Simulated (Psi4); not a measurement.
# A workflow on ClF (chlorine monofluoride), part 1 of 2

Wanted: a structure relaxation (PBEh-3c/def2-mSVP), then the harmonic vibrations, then a single-point energy (MP2-F12/cc-pVDZ-F12) of ClF (chlorine monofluoride). 

Program for the calculation: Psi4 1.11.

**Experimental background.**

NIST CCCBDB quotes, for the gas: dipole moment 0.88 D.

The runs below are set against these values where they give the same quantity.

### 1 Starting point

ClF has 2 atoms, charge 0, and is taken as a singlet. SMILES: `FCl`. All atoms were displaced at random from a relaxed shape. The run starts from this shape.

Bond lengths: F1–Cl2 1.686 Å.

### 2 A geometry optimisation at PBEh-3c/def2-mSVP (density fitting) (run 1)

calc.in

```
memory 1.6 GB

molecule {
  0 1
  F     -0.011817     0.035214     0.024637
  Cl     0.022917    -0.080764     1.706026
}

set reference rks
set geom_maxiter 60

opt('pbeh-3c')
```

Launch:

```
$ psi4 -i calc.in -o calc.out -n 1
```

calc.out:

```text
Psi4 1.11 release

gradient() will perform analytic gradient computation.

   => Loading Basis Set <=

    Name: DEF2-MSVP
    Role: ORBITAL
    Keyword: BASIS

   => PBEH3C: Empirical Dispersion <=

        s6 =       1.000000
        s8 =       0.000000
        a1 =       0.486000
        a2 =       4.500000

         ---------------------------------------------------------
                                   SCF
                              RKS Reference
                        1 Threads,   1525 MiB Core
         ---------------------------------------------------------

  ==> Geometry <==

    Molecular point group: c2v
    Full point group: C_inf_v

    Geometry (in Angstrom), charge = 0, multiplicity = 1:

       Center              X                  Y                   Z               Mass
    ------------   -----------------  -----------------  -----------------  -----------------
         F            0.000000000000     0.000000000000    -1.092300601155    18.998403162730
         CL           0.000000000000    -0.000000000000     0.593441465877    34.968852682000

  Running in c2v symmetry.

  Rotational constants: A = ************  B =      0.48189  C =      0.48189 [cm^-1]
  Rotational constants: A = ************  B =  14446.63840  C =  14446.63840 [MHz]
  Nuclear repulsion =   48.028767161908668

  Charge       = 0
  Multiplicity = 1
  Electrons    = 26
  Nalpha       = 13
  Nbeta        = 13

  ==> Algorithm <==

  SCF Algorithm Type is DF.
  DIIS enabled.
  MOM disabled.
  Fractional occupation disabled.
  Guess Type is SAD.
  Energy threshold   = 1.00e-08
  Density threshold  = 1.00e-08
  Integral threshold = 1.00e-12

  ==> Primary Basis <==

  Basis Set: DEF2-MSVP
    Blend: DEF2-MSVP
    Number of shells: 15
    Number of basis functions: 33
    Number of Cartesian functions: 35
    Spherical Harmonics?: true
    Max angular momentum: 2

  ==> DFT Potential <==

   => LibXC <=

    Version 7.1.2

   => Composite Functional: PBEH3C <=

    PBE Hybrid based 3C composite method with a small basis set, gCP and D3(BJ)

    Deriv               =              1
    GGA                 =           TRUE
    Meta                =          FALSE

    Exchange Hybrid     =           TRUE
    MP2 Hybrid          =          FALSE

   => Exchange Functionals <=

    0.5800     XC_GGA_X_PBE

   => Exact (HF) Exchange <=

    0.4200               HF

   => Correlation Functionals <=

    1.0000     XC_GGA_C_PBE

   => LibXC Density Thresholds  <==

    XC_GGA_C_PBE:  1.00E-12
    XC_GGA_X_PBE:  1.00E-15

   => Molecular Quadrature <=

    Radial Scheme          =       TREUTLER
    Pruning Scheme         =           NONE
    Nuclear Scheme         =       TREUTLER

    Blocking Scheme        =         OCTREE
    BS radius alpha        =              1
    Pruning alpha          =              1
    Radial Points          =             75
    Spherical Points       =            302
    Total Points           =          41340
    Total Blocks           =            370
    Max Points             =            253
    Max Functions          =             32
    Weights Tolerance      =       1.00E-15

   => Loading Basis Set <=

    Name: (DEF2-MSVP AUX)
    Role: JKFIT
    Keyword: DF_BASIS_SCF

  ==> Integral Setup <==

  DFHelper Memory: AOs need 0.002 GiB; user supplied 1.082 GiB.
  SCF_SUBTYPE=INCORE selected. In-core MEM_DF algorithm will be used.
  Using in-core AOs.

  ==> MemDFJK: Density-Fitted J/K Matrices <==

    J tasked:                   Yes
    K tasked:                   Yes
    wK tasked:                   No
    Memory [MiB]:              1107
    Algorithm:                 Core
    Schwarz Cutoff:           1E-12
    Mask sparsity (%):       0.7346
    Fitting Condition:        1E-10

   => Auxiliary Basis Set <=

  Basis Set: (DEF2-MSVP AUX)
    Blend: DEF2-UNIVERSAL-JKFIT
    Number of shells: 63
    Number of basis functions: 205
    Number of Cartesian functions: 248
    Spherical Harmonics?: true
    Max angular momentum: 4

  Cached 100.0% of DFT collocation blocks in 0.036 [GiB].

  Minimum eigenvalue in the overlap matrix is 5.7177129892E-02.
  Reciprocal condition number of the overlap matrix is 2.0692750002E-02.
    Using symmetric orthogonalization.

  ==> Pre-Iterations <==

  SCF Guess: Superposition of Atomic Densities via on-the-fly atomic UHF (no occupation information).

   -------------------------
    Irrep   Nso     Nmo
   -------------------------
     A1        17      17
     A2         2       2
     B1         7       7
     B2         7       7
   -------------------------
    Total      33      33
   -------------------------

  ==> Iterations <==

                           Total Energy        Delta E     RMS |[F,P]|

   @DF-RKS iter SAD:  -558.99657967522978   -5.58997e+02   0.00000e+00
   @DF-RKS iter   1:  -559.24921440718833   -2.52635e-01   1.00000e-02 DIIS/ADIIS
   @DF-RKS iter   2:  -559.24516734953306    4.04706e-03   1.22361e-02 DIIS/ADIIS
   @DF-RKS iter   3:  -559.26393037790763   -1.87630e-02   1.48784e-03 DIIS/ADIIS
   @DF-RKS iter   4:  -559.26426997809301   -3.39600e-04   3.17567e-04 DIIS/ADIIS
   @DF-RKS iter   5:  -559.26428785501309   -1.78769e-05   3.71789e-05 DIIS
   @DF-RKS iter   6:  -559.26428812875338   -2.73740e-07   4.59452e-06 DIIS
   @DF-RKS iter   7:  -559.26428813229757   -3.54419e-09   1.87646e-06 DIIS
   @DF-RKS iter   8:  -559.26428813289704   -5.99471e-10   1.29619e-07 DIIS
   @DF-RKS iter   9:  -559.26428813290011   -3.06954e-12   1.51409e-08 DIIS
   @DF-RKS iter  10:  -559.26428813290022   -1.13687e-13   6.32641e-10 DIIS
  Energy and wave function converged.

  ==> Post-Iterations <==

[... 24 lines left out ...]
    Final Occupation by Irrep:
[... 9 lines left out ...]
    Nuclear Repulsion Energy =             48.0287671619086680
[... 1 line left out ...]
    Two-Electron Energy =                 284.6706957984957285
[... 1 line left out ...]
    Empirical Dispersion Energy =           0.0017628554582560
[... 1 line left out ...]
    Total Energy =                       -559.2642881329002194
[... 15 lines left out ...]
 Dipole Y            :          0.0000000            0.0000000            0.0000000
[... 71 lines left out ...]
    Weights Tolerance      =       1.00E-15
[... 35 lines left out ...]
	Measures of convergence in internal coordinates in au.
[... 6 lines left out ...]
	  Convergence Criteria     1.00e-06 *    3.00e-04 *             o    1.20e-03 *             o~
[... 125 lines left out ...]
                           Total Energy        Delta E     RMS |[F,P]|
[... 2 lines left out ...]
   @DF-RKS iter   1:  -559.26601379121757    2.12616e-02   8.80179e-04 DIIS/ADIIS
[... 1 line left out ...]
   @DF-RKS iter   3:  -559.26613873329461   -4.76346e-05   1.76855e-04 DIIS/ADIIS
[... 1 line left out ...]
   @DF-RKS iter   5:  -559.26614289104145   -7.08304e-08   4.11372e-06 DIIS
[... 1 line left out ...]
   @DF-RKS iter   7:  -559.26614289367262   -6.03677e-11   8.89927e-08 DIIS
[... 1 line left out ...]
   @DF-RKS iter   9:  -559.26614289367467    2.27374e-13   7.22629e-10 DIIS
[... 7 lines left out ...]
    Final Occupation by Irrep:
[... 9 lines left out ...]
    Nuclear Repulsion Energy =             49.4011989178673616
[... 1 line left out ...]
    Two-Electron Energy =                 286.0121426169864662
[... 1 line left out ...]
    Empirical Dispersion Energy =           0.0016276096056442
[... 1 line left out ...]
    Total Energy =                       -559.2661428936746688
[... 15 lines left out ...]
 Dipole Y            :          0.0000000           -0.0000000           -0.0000000
[... 40 lines left out ...]
    Weights Tolerance      =       1.00E-15
[... 35 lines left out ...]
	Measures of convergence in internal coordinates in au.
[... 6 lines left out ...]
	  Convergence Criteria     1.00e-06 *    3.00e-04 *             o    1.20e-03 *             o
[... 80 lines left out ...]
                           Total Energy        Delta E     RMS |[F,P]|
[... 2 lines left out ...]
   @DF-RKS iter   1:  -559.26620348913730    5.52140e-03   2.38977e-04 DIIS/ADIIS
[... 1 line left out ...]
   @DF-RKS iter   3:  -559.26621256691431   -3.43920e-06   4.73721e-05 DIIS
[... 1 line left out ...]
   @DF-RKS iter   5:  -559.26621286588977   -5.29030e-09   1.11047e-06 DIIS
[... 1 line left out ...]
   @DF-RKS iter   7:  -559.26621286608349   -5.57066e-12   2.31994e-08 DIIS
[... 1 line left out ...]
  Energy and wave function converged.
[... 12 lines left out ...]
  @DF-RKS Final Energy:  -559.26621286608406
[... 4 lines left out ...]
    One-Electron Energy =                -873.0512459916279795
[... 1 line left out ...]
    DFT Exchange-Correlation Energy =     -22.3725092514327706
[... 1 line left out ...]
    VV10 Nonlocal Energy =                  0.0000000000000000
[... 15 lines left out ...]
 Dipole X            :          0.0000000            0.0000000            0.0000000
[... 1 line left out ...]
 Dipole Z            :         -0.0769921            0.4700564            0.3930643
[... 73 lines left out ...]
	                                 ==> Convergence Check <==
[... 6 lines left out ...]
	   Step    Total Energy     Delta E     Max Force     RMS Force      Max Disp      RMS Disp
[... 62 lines left out ...]
    Weights Tolerance      =       1.00E-15
[... 17 lines left out ...]
  ==> Iterations <==

                           Total Energy        Delta E     RMS |[F,P]|

   @DF-RKS iter   0:  -559.26528606579768   -5.59265e+02   3.16947e-04
   @DF-RKS iter   1:  -559.26621446403840   -9.28398e-04   4.12017e-05 DIIS
   @DF-RKS iter   2:  -559.26621463049378   -1.66455e-07   2.78730e-05 DIIS
   @DF-RKS iter   3:  -559.26621473288628   -1.02393e-07   8.21877e-06 DIIS
   @DF-RKS iter   4:  -559.26621474174760   -8.86132e-09   7.53936e-07 DIIS
   @DF-RKS iter   5:  -559.26621474190506   -1.57456e-10   1.92092e-07 DIIS
   @DF-RKS iter   6:  -559.26621474191086   -5.79803e-12   3.14247e-08 DIIS
   @DF-RKS iter   7:  -559.26621474191131   -4.54747e-13   3.97891e-09 DIIS
  Energy and wave function converged.

  ==> Post-Iterations <==

   Electrons on quadrature grid:
      Ntotal   =   25.9999933744 ; deviation = -6.626e-06

    Orbital Energies [Eh]
    ---------------------

    Doubly Occupied:

       1A1  -102.385171     2A1   -25.146518     3A1    -9.846229
       4A1    -7.538767     1B1    -7.522913     1B2    -7.522913
       5A1    -1.357765     6A1    -0.915724     7A1    -0.588074
       2B2    -0.555115     2B1    -0.555115     3B2    -0.381184
       3B1    -0.381184

    Virtual:

       8A1    -0.064231     9A1     0.433055     4B1     0.685834
       4B2     0.685834    10A1     0.720154    11A1     0.775567
       1A2     0.775568     5B1     0.895295     5B2     0.895295
      12A1     0.997918     6B1     1.218873     6B2     1.218873
      13A1     1.245777    14A1     1.248417     2A2     1.248421
       7B2     1.535241     7B1     1.535241    15A1     1.654999
      16A1     2.677060    17A1    32.473049

    Final Occupation by Irrep:
             A1    A2    B1    B2
    DOCC [     7,    0,    3,    3 ]
    NA   [     7,    0,    3,    3 ]
    NB   [     7,    0,    3,    3 ]

  @DF-RKS Final Energy:  -559.26621474191131

   => Energetics <=

    Nuclear Repulsion Energy =             49.7124901983302152
    One-Electron Energy =                -872.9237526106327323
    Two-Electron Energy =                 286.3153399494698874
    DFT Exchange-Correlation Energy =     -22.3718889364896043
    Empirical Dispersion Energy =           0.0015966574109462
    VV10 Nonlocal Energy =                  0.0000000000000000
    Total Energy =                       -559.2662147419114262

Computation Completed

Properties will be evaluated at   0.000000,   0.000000,   0.000000 [a0]

Properties computed using the SCF density matrix

 Multipole Moments:

 ------------------------------------------------------------------------------------
     Multipole            Electronic (a.u.)      Nuclear  (a.u.)        Total (a.u.)
 ------------------------------------------------------------------------------------

 L = 1.  Multiply by 2.5417464519 to convert [e a0] to [Debye]
 Dipole X            :          0.0000000            0.0000000            0.0000000
 Dipole Y            :          0.0000000            0.0000000            0.0000000
 Dipole Z            :         -0.0757132            0.4706704            0.3949572
 Magnitude           :                                                    0.3949572

 ------------------------------------------------------------------------------------

	total time  =          1 seconds =       0.02 minutes

         ------------------------------------------------------------
                                   SCF GRAD
         ------------------------------------------------------------

  ==> Geometry <==

    Molecular point group: c2v
    Full point group: C_inf_v

    Geometry (in Angstrom), charge = 0, multiplicity = 1:

       Center              X                  Y                   Z               Mass
    ------------   -----------------  -----------------  -----------------  -----------------
         F            0.000000000000    -0.000000000000    -1.055305236861    18.998403162730
         CL           0.000000000000     0.000000000000     0.573342069068    34.968852682000

  Nuclear repulsion =   49.712490198330215

   => Molecular Quadrature <=

    Radial Scheme          =       TREUTLER
    Pruning Scheme         =           NONE
    Nuclear Scheme         =       TREUTLER

    Blocking Scheme        =         OCTREE
    BS radius alpha        =              1
    Pruning alpha          =              1
    Radial Points          =             75
    Spherical Points       =            302
    Total Points           =          41320
    Total Blocks           =            366
    Max Points             =            256
    Max Functions          =             32
    Weights Tolerance      =       1.00E-15

  -Total Gradient:
     Atom            X                  Y                   Z
    ------   -----------------  -----------------  -----------------
       1       -0.000000000000    -0.000000000000    -0.000181558093
       2        0.000000000000    -0.000000000000     0.000239552089

	total time  =          0 seconds =       0.00 minutes

    			-----------------------------------------

    			 OPTKING 3.0: for geometry optimizations

    			        with contributions from

    			-----------------------------------------

	                            ===> Fragment 1 <==

	 Z (Atomic Numbers)          Masses                          Geom
	       9.000000            18.998403          0.00000000 -0.00000000 -1.99423788
	      17.000000            34.968853          0.00000000  0.00000000  1.08345949

	 - Coordinate -           - BOHR/RAD -       - ANG/DEG -
	 R(1,2)           =         3.077697           1.628647

	        --- Internal Coordinate Step in ANG or DEG, aJ/ANG or AJ/DEG ---
	-------------------------------------------------------------------------------
	           Coordinate      Previous         Force          Change          New
	           ----------      --------        ------          ------        ------
	               R(1,2)       1.62865       -0.00173       -0.00036       1.62829
	-------------------------------------------------------------------------------

	                                 ==> Convergence Check <==

	Measures of convergence in internal coordinates in au.

	Criteria marked as inactive (o), active & met (*), and active & unmet ( ).

	----------------------------------------------------------------------------------------------
	   Step    Total Energy     Delta E     Max Force     RMS Force      Max Disp      RMS Disp
	----------------------------------------------------------------------------------------------
	  Convergence Criteria     1.00e-06 *    3.00e-04 *             o    1.20e-03 *             o
	----------------------------------------------------------------------------------------------
	     4    -559.26621474   -1.88e-06      2.11e-04 *    2.11e-04 o    6.80e-04 *    6.80e-04 o  ~
	----------------------------------------------------------------------------------------------

Next Geometry in Ang
	Fragment 1 (Ang)

	    F   0.0000000000  -0.0000000000  -1.0551251862
	   Cl   0.0000000000   0.0000000000   0.5731620184

    Final optimized geometry and variables:
    Molecular point group: c2v
    Full point group: C_inf_v

    Geometry (in Angstrom), charge = 0, multiplicity = 1:

    F           -0.000000000000     0.000000000000    -1.055305236861
    CL           0.000000000000     0.000000000000     0.573342069068

    Psi4 run time: 0:00:09.26

[set-up sections that repeat, and orbital energies of the middle runs, are left out above]
```

Standard output:

```text
Optimizer: Optimization complete!
```

Run time: 11 s. Hardware: 1 thread of Intel Xeon Platinum 8259CL at 2.50GHz (Skylake/Cascade Lake), shared host; peak memory 0.27 GiB.

The path in brief:

```csv
step,energy from the first frame kept (eV),largest force (eV/Å)
0,0.0000,1.7293
1,-0.0505,0.3630
2,-0.0524,0.0658
3,-0.0524,0.0123
```

After the run. Bond lengths: F1–Cl2 1.629 Å.

(Continued in part 2 of 2.)
